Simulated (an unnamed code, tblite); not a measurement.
**The cluster Cr₂N₂: spin states and exact exchange**

Aim: set other spin states of the cluster Cr₂N₂ against its singlet, on many levels of theory.

Program: unnamed code, Gaussian basis. Level of theory: as each input shows. These are calculated values, not measurements.

The runs, in order: triplet, relaxed (GFN1-xTB, GFN2-xTB, PBE0-D4/def2-TZVP, PBE-D4/def2-TZVP, r2SCAN-D4/def2-TZVP, BHLYP-D4/def2-TZVP, B3LYP-D4/def2-TZVP, HSE06-D4/def2-TZVP, B2PLYP/def2-TZVP, r2SCAN0-D4/def2-TZVP, PBE+5HF/def2-TZVP, PBE+10HF/def2-TZVP, PBE+15HF/def2-TZVP, PBE+35HF/def2-TZVP, PBE+50HF/def2-TZVP, MP2/def2-TZVP, RPA/def2-TZVP); quintet, relaxed (GFN1-xTB, GFN2-xTB, PBE0-D4/def2-TZVP, PBE-D4/def2-TZVP, r2SCAN-D4/def2-TZVP, BHLYP-D4/def2-TZVP, B3LYP-D4/def2-TZVP, HSE06-D4/def2-TZVP, B2PLYP/def2-TZVP, r2SCAN0-D4/def2-TZVP, PBE+5HF/def2-TZVP, PBE+10HF/def2-TZVP, PBE+15HF/def2-TZVP, PBE+35HF/def2-TZVP, PBE+50HF/def2-TZVP, MP2/def2-TZVP, RPA/def2-TZVP); broken-symmetry singlet, at the geometry of the singlet (PBE0-D4/def2-TZVP, PBE-D4/def2-TZVP, r2SCAN-D4/def2-TZVP); the singlet's energies come from earlier runs.

## 1. The structure

The geometry is that of the singlet, from an earlier relaxation (r2SCAN-D4/def2-SVP). At that level it is the lowest of the isomers that a small search found.

4 atoms, charge 0, spin multiplicity 1.

Atoms are counted from 1 here; the program's logs count them from 0.

Bond lengths: Cr1–N3 1.955 Å, Cr1–N4 1.954 Å, Cr2–N3 1.954 Å, Cr2–N4 1.955 Å, N3–N4 1.263 Å. Angles: N3–Cr1–N4 37.7°, N3–Cr2–N4 37.7°, Cr1–N3–Cr2 52.2°, Cr1–N3–N4 71.1°, Cr2–N3–N4 71.2°, Cr1–N4–Cr2 52.2°, Cr1–N4–N3 71.2°, Cr2–N4–N3 71.1°.

No spin-orbit coupling is included.

## 2. Relaxing the triplet

Contents of in.yaml:

```yaml
crystal:
  periodic: [false, false, false]
  atoms:
    - {symbol: Cr, position_ang: [0.136794, -0.143826, -1.170819]}
    - {symbol: Cr, position_ang: [1.158183, -0.152505, 0.213477]}
    - {symbol: N, position_ang: [-0.553529, 0.769026, 0.413590]}
    - {symbol: N, position_ang: [-0.741448, -0.472694, 0.543753]}
basis:
  gaussian: {orbitals: def2-SVP}
magnetization: {spin_polarized: true, initial_magnetization: 2}
hamiltonian: {xc: r2scan, dispersion: d4}
scf: {omitted_lower_state_checks: [starts]}
output: {orbitals: {seedname: orbitals}}
relax: {f_tol: 0.02, max_steps: 100}
```

Started as:

```
dft run in.yaml --threads 4 --pin off --events-out ev --progress --plain --max-ram 3916MiB
```

What it wrote, shortened:

```text
Functional definition: r2SCAN
  name "r2SCAN"
  cite "Furness, Kaplan, Ning, Perdew & Sun, J. Phys. Chem. Lett. 11, 8208 (2020) doi:10.1021/acs.jpclett.0c02405"
  cite "Furness, Kaplan, Ning, Perdew & Sun, J. Phys. Chem. Lett. 11, 9248 (2020) doi:10.1021/acs.jpclett.0c03077"
  parent r2scan
[...]
1138 factors; their error is unknown
[...]
mean field -59806.76601505 eV, -2197.8581125711 hartree, gradient 2.3e-5 eV, S^2 3.560192; 0 other end points of the search recorded, 0 dependent functions left out
[...]
reference -59806.76604889 eV, -2197.8581138147 hartree; 32, 30 occupied and 58, 60 virtual orbitals, 1138 factors
WARN: the results are in doubt because the forces break the atoms' symmetry
[...]
1138 factors; their error is unknown
mean field -59808.52053497 eV, -2197.9225899888 hartree, gradient 2.1e-5 eV, S^2 5.630200; 0 other end points of the search recorded, 0 dependent functions left out
[...]
reference -59808.52057036 eV, -2197.9225912894 hartree; 32, 30 occupied and 58, 60 virtual orbitals, 1138 factors
Total energy: -59808.54955629 eV, -2197.9236565027 hartree
Atom 0 at     0.560269    -0.325504    -2.331531 Å, force    -0.001628    -0.000475    -0.002752 eV/Å
Atom 1 at     0.895825    -0.111329     0.221584 Å, force    -0.002441     0.001103     0.006743 eV/Å
Atom 2 at    -0.643446     0.805483     0.987449 Å, force     0.003219     0.010925    -0.002082 eV/Å
Atom 3 at    -0.812648    -0.368648     1.122499 Å, force     0.000851    -0.011553    -0.001908 eV/Å
Dipole moment:     0.675394    -0.169162    -0.661105 e Å
Checks for a lower state left out: starts
```

Wall time 85 s (4 threads of Arm Neoverse V2, shared host).

Along the way:

```tsv
step	energy from step 1 (eV)	largest force component (eV/Å)
1	0.0000	6.4011
2	-0.4940	4.4184
3	-1.0611	2.2410
4	-1.5471	1.3176
5	-1.6690	1.4036
6	-1.6875	0.2675
7	-1.6882	0.0852
8	-1.6900	0.0396
9	-1.6910	0.0893
10	-1.7076	0.2882
11	-1.7221	0.2909
12	-1.7369	0.2862
13	-1.7515	0.2450
14	-1.7557	0.0770
15	-1.7560	0.0571
16	-1.7561	0.0116
```

Close pairs (by a distance rule), those that changed most:

```tsv
bond	before (Å)	after (Å)	change (Å)
Cr1–N4	1.954	3.717	+1.763
Cr1–N3	1.955	3.707	+1.753
Cr1–Cr2	1.720	2.584	+0.864
N3–N4	1.263	1.194	-0.069
Cr2–N4	1.955	1.949	-0.006
Cr2–N3	1.954	1.948	-0.006
```

Contacts that opened: Cr1–N3 1.95 to 3.71 Å, Cr1–N4 1.95 to 3.72 Å.

## 3. Triplet, first pass, PBE0-D4/def2-SVP

start.molden holds the orbitals of an earlier run on this state, given as this run's starting guess.

Contents of in.yaml:

```yaml
crystal:
  periodic: [false, false, false]
  atoms:
    - {symbol: Cr, position_ang: [0.560269, -0.325504, -2.331531]}
    - {symbol: Cr, position_ang: [0.895825, -0.111329, 0.221584]}
    - {symbol: N, position_ang: [-0.643446, 0.805483, 0.987449]}
    - {symbol: N, position_ang: [-0.812648, -0.368648, 1.122499]}
basis:
  gaussian: {orbitals: def2-SVP, initial_orbitals: start.molden}
magnetization: {spin_polarized: true, initial_magnetization: 2}
hamiltonian: {xc: pbe0, dispersion: d4}
output: {orbitals: {seedname: orbitals}}
```

Same command.

What it wrote, shortened:

```text
Functional definition: PBE0
  name "PBE0"
  cite "Adamo & Barone, J. Chem. Phys. 110, 6158 (1999) doi:10.1063/1.478522"
  cite "Perdew, Burke & Ernzerhof, Phys. Rev. Lett. 77, 3865 (1996) doi:10.1103/PhysRevLett.77.3865"
  parent pbe
[...]
994 factors; integrals over basis functions are off by at most 1.1e-3 eV
[...]
mean field -59796.14881814 eV, -2197.4679377813 hartree, gradient 2.8e-5 eV, S^2 5.837420; 12 other end points of the search recorded, 0 dependent functions left out
reference -59796.14886529 eV, -2197.4679395141 hartree; 32, 30 occupied and 58, 60 virtual orbitals, 994 factors
Total energy: -59796.26677736 eV, -2197.4722727026 hartree
```

Wall time 21 s (4 threads of Arm Neoverse V2, shared host).

Report: HOMO -4.32 eV, LUMO -2.20 eV (over both spins); ⟨S²⟩ 5.837 (pure: 2.00). Doubts: spin contamination.

## 4. Triplet, GFN1-xTB

Tight binding, by tblite at 300 K electronic temperature and without a spin-polarisation term:

```python
tblite.interface.Calculator('GFN1-xTB', numbers, positions, charge=0, uhf=2).singlepoint()
```

Energy -270.5255 eV.

## 5. Triplet, GFN2-xTB

Tight binding, by tblite at 300 K electronic temperature and without a spin-polarisation term:

```python
tblite.interface.Calculator('GFN2-xTB', numbers, positions, charge=0, uhf=2).singlepoint()
```

Energy -262.1439 eV.

## 6. Triplet, PBE0-D4/def2-TZVP

Changes to in.yaml since step 3:

```diff
@@ -8,5 +8,6 @@
 basis:
-  gaussian: {orbitals: def2-SVP, initial_orbitals: start.molden}
+  gaussian: {orbitals: def2-TZVP, initial_orbitals: start.molden}
 magnetization: {spin_polarized: true, initial_magnetization: 2}
 hamiltonian: {xc: pbe0, dispersion: d4}
+scf: {omitted_lower_state_checks: [starts]}
 output: {orbitals: {seedname: orbitals}}
```

Launched as before.

What it wrote, shortened:

```text
Functional definition: PBE0
  name "PBE0"
  cite "Adamo & Barone, J. Chem. Phys. 110, 6158 (1999) doi:10.1063/1.478522"
  cite "Perdew, Burke & Ernzerhof, Phys. Rev. Lett. 77, 3865 (1996) doi:10.1103/PhysRevLett.77.3865"
  parent pbe
[...]
1288 factors; their error is unknown
[...]
mean field -59807.50067418 eV, -2197.8851107960 hartree, gradient 4.9e-5 eV, S^2 5.791337; 0 other end points of the search recorded, 0 dependent functions left out
reference -59807.50071141 eV, -2197.8851121642 hartree; 32, 30 occupied and 120, 122 virtual orbitals, 1288 factors
Total energy: -59807.61862347 eV, -2197.8894453527 hartree
Checks for a lower state left out: starts
```

It took 4.8 s on 4 threads of Arm Neoverse V2, shared host.

From the report: HOMO -4.57 eV, LUMO -2.39 eV (over both spins); ⟨S²⟩ 5.791 (pure: 2.00). Doubts: spin contamination.

## 7. Triplet, PBE-D4/def2-TZVP

Changes to in.yaml since step 6:

```diff
@@ -10,3 +10,3 @@
 magnetization: {spin_polarized: true, initial_magnetization: 2}
-hamiltonian: {xc: pbe0, dispersion: d4}
+hamiltonian: {xc: pbe, dispersion: d4}
 scf: {omitted_lower_state_checks: [starts]}
```

The command is unchanged.

What it wrote, shortened:

```text
Functional definition: PBE
  name "PBE"
  cite "Perdew, Burke & Ernzerhof, Phys. Rev. Lett. 77, 3865 (1996) doi:10.1103/PhysRevLett.77.3865"
  parent pbe
[...]
1168 factors; their error is unknown
[...]
mean field -59807.17774922 eV, -2197.8732435228 hartree, gradient 1.6e-5 eV, S^2 5.227736; 0 other end points of the search recorded, 0 dependent functions left out
reference -59807.17779705 eV, -2197.8732452804 hartree; 32, 30 occupied and 120, 122 virtual orbitals, 1168 factors
Total energy: -59807.31610318 eV, -2197.8783279371 hartree
Checks for a lower state left out: starts
```

It took 2.9 s on 4 threads of Arm Neoverse V2, shared host.

HOMO -3.69 eV, LUMO -3.42 eV (over both spins); ⟨S²⟩ 5.228 (pure: 2.00). Doubts: spin contamination.

## 8. Triplet, r2SCAN-D4/def2-TZVP

Changes to in.yaml since step 7:

```diff
@@ -10,3 +10,3 @@
 magnetization: {spin_polarized: true, initial_magnetization: 2}
-hamiltonian: {xc: pbe, dispersion: d4}
+hamiltonian: {xc: r2scan, dispersion: d4}
 scf: {omitted_lower_state_checks: [starts]}
```

Launched as before.

What it wrote, shortened:

```text
Functional definition: r2SCAN
  name "r2SCAN"
  cite "Furness, Kaplan, Ning, Perdew & Sun, J. Phys. Chem. Lett. 11, 8208 (2020) doi:10.1021/acs.jpclett.0c02405"
  cite "Furness, Kaplan, Ning, Perdew & Sun, J. Phys. Chem. Lett. 11, 9248 (2020) doi:10.1021/acs.jpclett.0c03077"
  parent r2scan
[...]
1168 factors; their error is unknown
[...]
mean field -59819.90806818 eV, -2198.3410741156 hartree, gradient 2.4e-5 eV, S^2 5.603202; 0 other end points of the search recorded, 0 dependent functions left out
reference -59819.90809434 eV, -2198.3410750770 hartree; 32, 30 occupied and 120, 122 virtual orbitals, 1168 factors
Total energy: -59819.93708027 eV, -2198.3421402904 hartree
Checks for a lower state left out: starts
```

Wall time 7 s (4 threads of Arm Neoverse V2, shared host).

HOMO -3.61 eV, LUMO -3.11 eV (over both spins); ⟨S²⟩ 5.603 (pure: 2.00). Doubts: spin contamination.

## 9. Triplet, BHLYP-D4/def2-TZVP

Changes to in.yaml since step 8:

```diff
@@ -10,3 +10,3 @@
 magnetization: {spin_polarized: true, initial_magnetization: 2}
-hamiltonian: {xc: r2scan, dispersion: d4}
+hamiltonian: {xc: {name: BHLYP}, dispersion: d4}
 scf: {omitted_lower_state_checks: [starts]}
```

The command is unchanged.

What it wrote, shortened:

```text
Functional definition: BHLYP
  name "BHLYP"
  cite "Becke, J. Chem. Phys. 98, 1372 (1993) doi:10.1063/1.464304"
  cite "Becke, Phys. Rev. A 38, 3098 (1988) doi:10.1103/PhysRevA.38.3098"
  cite "Lee, Yang & Parr, Phys. Rev. B 37, 785 (1988) doi:10.1103/PhysRevB.37.785"
[...]
1438 factors; their error is unknown
[...]
mean field -59818.36485618 eV, -2198.2843621207 hartree, gradient 1.3e-5 eV, S^2 5.980596; 0 other end points of the search recorded, 0 dependent functions left out
reference -59818.36501275 eV, -2198.2843678746 hartree; 32, 30 occupied and 120, 122 virtual orbitals, 1438 factors
Total energy: -59818.58190389 eV, -2198.2923384767 hartree
Checks for a lower state left out: starts
```

It took 12 s on 4 threads of Arm Neoverse V2, shared host; peak memory 0.8 GiB.

HOMO -5.89 eV, LUMO -1.61 eV (over both spins); ⟨S²⟩ 5.981 (pure: 2.00). Doubts: spin contamination.

## 10. Triplet, B3LYP-D4/def2-TZVP

Changes to in.yaml since step 9:

```diff
@@ -10,3 +10,3 @@
 magnetization: {spin_polarized: true, initial_magnetization: 2}
-hamiltonian: {xc: {name: BHLYP}, dispersion: d4}
+hamiltonian: {xc: {name: B3LYP}, dispersion: d4}
 scf: {omitted_lower_state_checks: [starts]}
```

Same command.

What it wrote, shortened:

```text
Functional definition: B3LYP
  name "B3LYP"
  cite "Stephens, Devlin, Chabalowski & Frisch, J. Phys. Chem. 98, 11623 (1994) doi:10.1021/j100096a001"
  cite "Becke, Phys. Rev. A 38, 3098 (1988) doi:10.1103/PhysRevA.38.3098"
  cite "Lee, Yang & Parr, Phys. Rev. B 37, 785 (1988) doi:10.1103/PhysRevB.37.785"
  cite "Vosko, Wilk & Nusair, Can. J. Phys. 58, 1200 (1980) doi:10.1139/p80-159"
[...]
1282 factors; their error is unknown
[...]
mean field -59823.42414336 eV, -2198.4702874952 hartree, gradient 1.8e-5 eV, S^2 5.556785; 0 other end points of the search recorded, 0 dependent functions left out
reference -59823.42437379 eV, -2198.4702959633 hartree; 32, 30 occupied and 120, 122 virtual orbitals, 1282 factors
Total energy: -59823.65371466 eV, -2198.4787240849 hartree
Checks for a lower state left out: starts
```

It took 4.7 s on 4 threads of Arm Neoverse V2, shared host.

Report: HOMO -4.57 eV, LUMO -2.76 eV (over both spins); ⟨S²⟩ 5.557 (pure: 2.00). Doubts: spin contamination.

## 11. Triplet, HSE06-D4/def2-TZVP

Changes to in.yaml since step 10:

```diff
@@ -10,3 +10,3 @@
 magnetization: {spin_polarized: true, initial_magnetization: 2}
-hamiltonian: {xc: {name: B3LYP}, dispersion: d4}
+hamiltonian: {xc: hse06, dispersion: d4}
 scf: {omitted_lower_state_checks: [starts]}
```

The command is unchanged.

What it wrote, shortened:

```text
Functional definition: HSE06
  name "HSE06"
  cite "Heyd, Scuseria & Ernzerhof, J. Chem. Phys. 118, 8207 (2003) doi:10.1063/1.1564060"
  cite "Krukau, Vydrov, Izmaylov & Scuseria, J. Chem. Phys. 125, 224106 (2006) doi:10.1063/1.2404663"
  cite "Heyd & Scuseria, J. Chem. Phys. 120, 7274 (2004) doi:10.1063/1.1668634"
  cite "Ernzerhof & Perdew, J. Chem. Phys. 109, 3313 (1998) doi:10.1063/1.476928"
[...]
1288 factors; their error is unknown
88 factors; integrals over basis functions are off by at most 3.4e-6 eV
[...]
mean field -59806.98475620 eV, -2197.8661511600 hartree, gradient 2.5e-5 eV, S^2 5.784865; 0 other end points of the search recorded, 0 dependent functions left out
reference -59806.98480578 eV, -2197.8661529822 hartree; 32, 30 occupied and 120, 122 virtual orbitals, 1288 factors
Total energy: -59807.09730472 eV, -2197.8702872421 hartree
Checks for a lower state left out: starts
```

It took 4.8 s on 4 threads of Arm Neoverse V2, shared host.

HOMO -4.16 eV, LUMO -2.76 eV (over both spins); ⟨S²⟩ 5.785 (pure: 2.00). Doubts: spin contamination.

## 12. Triplet, B2PLYP/def2-TZVP

Changes to in.yaml since step 11:

```diff
@@ -10,4 +10,3 @@
 magnetization: {spin_polarized: true, initial_magnetization: 2}
-hamiltonian: {xc: hse06, dispersion: d4}
+hamiltonian: {xc: {name: B2PLYP}}
 scf: {omitted_lower_state_checks: [starts]}
-output: {orbitals: {seedname: orbitals}}
```

Same command.

What it wrote, shortened:

```text
Functional definition: B2PLYP
  name "B2PLYP"
  cite "Grimme, J. Chem. Phys. 124, 034108 (2006) doi:10.1063/1.2148954"
  cite "Becke, Phys. Rev. A 38, 3098 (1988) doi:10.1103/PhysRevA.38.3098"
  cite "Lee, Yang & Parr, Phys. Rev. B 37, 785 (1988) doi:10.1103/PhysRevB.37.785"
[...]
1247 factors; integrals over basis functions are off by at most 1.1e-3 eV
[...]
mean field -59799.11144285 eV, -2197.5768122312 hartree, gradient 2.6e-6 eV, S^2 6.114045; 0 other end points of the search recorded, 0 dependent functions left out
12 core orbitals not correlated: weight in the atoms' cores, before any rotation towards them, 1.000 or more for the frozen orbitals, at most 0.000 for the correlated occupied ones
reference -59799.11158926 eV, -2197.5768176118 hartree; 20, 18 occupied and 120, 122 virtual orbitals, 1247 factors
second order -36.97131730 eV of doubles, -0.00000000 eV of singles
Total energy: -59809.09384493 eV, -2197.9436587415 hartree
Checks for a lower state left out: starts
```

It took 7.5 s on 4 threads of Arm Neoverse V2, shared host.

From the report: ⟨S²⟩ 6.114 (pure: 2.00). Doubts: spin contamination.

## 13. Triplet, r2SCAN0-D4/def2-TZVP

Changes to in.yaml since step 12:

```diff
@@ -10,3 +10,4 @@
 magnetization: {spin_polarized: true, initial_magnetization: 2}
-hamiltonian: {xc: {name: B2PLYP}}
+hamiltonian: {xc: {name: r2SCAN0}, dispersion: d4}
 scf: {omitted_lower_state_checks: [starts]}
+output: {orbitals: {seedname: orbitals}}
```

Same command.

What it wrote, shortened:

```text
Functional definition: r2SCAN0
  name "r2SCAN0"
  cite "Bursch, Neugebauer, Ehlert & Grimme, J. Chem. Phys. 156, 134105 (2022) doi:10.1063/5.0086040"
  cite "Furness, Kaplan, Ning, Perdew & Sun, J. Phys. Chem. Lett. 11, 8208 (2020) doi:10.1021/acs.jpclett.0c02405"
  cite "Furness, Kaplan, Ning, Perdew & Sun, J. Phys. Chem. Lett. 11, 9248 (2020) doi:10.1021/acs.jpclett.0c03077"
  parent r2scan
[...]
1288 factors; their error is unknown
[...]
mean field -59817.51398142 eV, -2198.2530930501 hartree, gradient 2.1e-5 eV, S^2 6.003881; 0 other end points of the search recorded, 0 dependent functions left out
reference -59817.51400203 eV, -2198.2530938074 hartree; 32, 30 occupied and 120, 122 virtual orbitals, 1288 factors
Total energy: -59817.55068946 eV, -2198.2544420456 hartree
Checks for a lower state left out: starts
```

Run time: 9 s. Hardware: 4 threads of Arm Neoverse V2, shared host; peak memory 0.58 GiB.

From the report: HOMO -4.66 eV, LUMO -2.17 eV (over both spins); ⟨S²⟩ 6.004 (pure: 2.00). Doubts: spin contamination.

## 14. Triplet, PBE+5HF/def2-TZVP

Changes to in.yaml since step 13:

```diff
@@ -10,3 +10,3 @@
 magnetization: {spin_polarized: true, initial_magnetization: 2}
-hamiltonian: {xc: {name: r2SCAN0}, dispersion: d4}
+hamiltonian: {xc: {text: "exchange = 0.95*pbe_x + 0.05*exact_x\ncorrelation = pbe_c"}}
 scf: {omitted_lower_state_checks: [starts]}
```

The command is unchanged.

What it wrote, shortened:

```text
Functional definition: unnamed
[...]
1168 factors; their error is unknown
[...]
mean field -59807.17048319 eV, -2197.8729765012 hartree, gradient 1.5e-5 eV, S^2 5.352946; 0 other end points of the search recorded, 0 dependent functions left out
reference -59807.17052902 eV, -2197.8729781852 hartree; 32, 30 occupied and 120, 122 virtual orbitals, 1168 factors
Total energy: -59807.17052902 eV, -2197.8729781852 hartree
Checks for a lower state left out: starts
```

It took 4.2 s on 4 threads of Arm Neoverse V2, shared host.

HOMO -3.85 eV, LUMO -3.20 eV (over both spins); ⟨S²⟩ 5.353 (pure: 2.00). Doubts: spin contamination.

## 15. Triplet, PBE+10HF/def2-TZVP

Changes to in.yaml since step 14:

```diff
@@ -10,3 +10,3 @@
 magnetization: {spin_polarized: true, initial_magnetization: 2}
-hamiltonian: {xc: {text: "exchange = 0.95*pbe_x + 0.05*exact_x\ncorrelation = pbe_c"}}
+hamiltonian: {xc: {text: "exchange = 0.90*pbe_x + 0.10*exact_x\ncorrelation = pbe_c"}}
 scf: {omitted_lower_state_checks: [starts]}
```

Same command.

What it wrote, shortened:

```text
Functional definition: unnamed
[...]
1192 factors; their error is unknown
[...]
mean field -59807.20230405 eV, -2197.8741458963 hartree, gradient 2.1e-5 eV, S^2 5.469447; 0 other end points of the search recorded, 0 dependent functions left out
reference -59807.20234781 eV, -2197.8741475042 hartree; 32, 30 occupied and 120, 122 virtual orbitals, 1192 factors
Total energy: -59807.20234781 eV, -2197.8741475042 hartree
Checks for a lower state left out: starts
```

It took 4.5 s on 4 threads of Arm Neoverse V2, shared host.

From the report: HOMO -4.01 eV, LUMO -2.99 eV (over both spins); ⟨S²⟩ 5.469 (pure: 2.00). Doubts: spin contamination.

## 16. Triplet, PBE+15HF/def2-TZVP

Changes to in.yaml since step 15:

```diff
@@ -10,3 +10,3 @@
 magnetization: {spin_polarized: true, initial_magnetization: 2}
-hamiltonian: {xc: {text: "exchange = 0.90*pbe_x + 0.10*exact_x\ncorrelation = pbe_c"}}
+hamiltonian: {xc: {text: "exchange = 0.85*pbe_x + 0.15*exact_x\ncorrelation = pbe_c"}}
 scf: {omitted_lower_state_checks: [starts]}
```

Same command.

What it wrote, shortened:

```text
Functional definition: unnamed
[...]
1228 factors; their error is unknown
[...]
mean field -59807.26966140 eV, -2197.8766212332 hartree, gradient 2.2e-5 eV, S^2 5.582031; 0 other end points of the search recorded, 0 dependent functions left out
reference -59807.26970303 eV, -2197.8766227628 hartree; 32, 30 occupied and 120, 122 virtual orbitals, 1228 factors
Total energy: -59807.26970303 eV, -2197.8766227628 hartree
Checks for a lower state left out: starts
```

It took 4.2 s on 4 threads of Arm Neoverse V2, shared host.

Report: HOMO -4.18 eV, LUMO -2.79 eV (over both spins); ⟨S²⟩ 5.582 (pure: 2.00). Doubts: spin contamination.

## 17. Triplet, PBE+35HF/def2-TZVP

Changes to in.yaml since step 16:

```diff
@@ -10,3 +10,3 @@
 magnetization: {spin_polarized: true, initial_magnetization: 2}
-hamiltonian: {xc: {text: "exchange = 0.85*pbe_x + 0.15*exact_x\ncorrelation = pbe_c"}}
+hamiltonian: {xc: {text: "exchange = 0.65*pbe_x + 0.35*exact_x\ncorrelation = pbe_c"}}
 scf: {omitted_lower_state_checks: [starts]}
```

Launched as before.

What it wrote, shortened:

```text
Functional definition: unnamed
[...]
1334 factors; their error is unknown
[...]
mean field -59807.84340265 eV, -2197.8977058351 hartree, gradient 2.0e-5 eV, S^2 5.965145; 0 other end points of the search recorded, 0 dependent functions left out
reference -59807.84343536 eV, -2197.8977070371 hartree; 32, 30 occupied and 120, 122 virtual orbitals, 1334 factors
Total energy: -59807.84343536 eV, -2197.8977070371 hartree
Checks for a lower state left out: starts
```

Run time: 4.7 s. Hardware: 4 threads of Arm Neoverse V2, shared host.

Report: HOMO -5.01 eV, LUMO -2.00 eV (over both spins); ⟨S²⟩ 5.965 (pure: 2.00). Doubts: spin contamination.

## 18. Triplet, PBE+50HF/def2-TZVP

Changes to in.yaml since step 17:

```diff
@@ -10,3 +10,3 @@
 magnetization: {spin_polarized: true, initial_magnetization: 2}
-hamiltonian: {xc: {text: "exchange = 0.65*pbe_x + 0.35*exact_x\ncorrelation = pbe_c"}}
+hamiltonian: {xc: {text: "exchange = 0.50*pbe_x + 0.50*exact_x\ncorrelation = pbe_c"}}
 scf: {omitted_lower_state_checks: [starts]}
```

The command is unchanged.

What it wrote, shortened:

```text
Functional definition: unnamed
[...]
1438 factors; their error is unknown
[...]
mean field -59808.52730095 eV, -2197.9228386342 hartree, gradient 2.0e-5 eV, S^2 6.156732; 0 other end points of the search recorded, 0 dependent functions left out
reference -59808.52732663 eV, -2197.9228395778 hartree; 32, 30 occupied and 120, 122 virtual orbitals, 1438 factors
Total energy: -59808.52732663 eV, -2197.9228395778 hartree
Checks for a lower state left out: starts
```

Wall time 8 s (4 threads of Arm Neoverse V2, shared host); peak memory 0.56 GiB.

HOMO -5.75 eV, LUMO -1.45 eV (over both spins); ⟨S²⟩ 6.157 (pure: 2.00). Doubts: spin contamination.

(Part 1 of 3 ends here.)
